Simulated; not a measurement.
**Question.** ZrB₂ in space group P6/mmm (No. 191; Zr on 1a, B on 2d) is relaxed with DFT-PBEsol with PAW potentials. What lattice parameters of the conventional cell result?

**Answer.** a = 3.155 Å, c = 3.507 Å.

**Question.** Is it a metal or does it have a gap at this level?

**Answer.** No gap at this level.

Measured, for comparison: a (Å) 3.170 [room temperature; as given in Yanhui Zhang, Alessandro Lunghi, Stefano Sanvito, Acta Materialia (2020), arXiv:1911.03307] against 3.155; c (Å) 3.532 [room temperature; as given in Yanhui Zhang, Alessandro Lunghi, Stefano Sanvito, Acta Materialia (2020), arXiv:1911.03307] against 3.507. The calculation is for a static lattice.

The PBEsol relaxation kept the symmetry of its start. The run is not spin-polarised. Spin–orbit coupling is left out wherever it is not named.

Potentials: the earlier of the program's two PAW sets. The files were generated under PBE; for other functionals the program regenerates the frozen cores, and for LDA and PBEsol the local potential too.
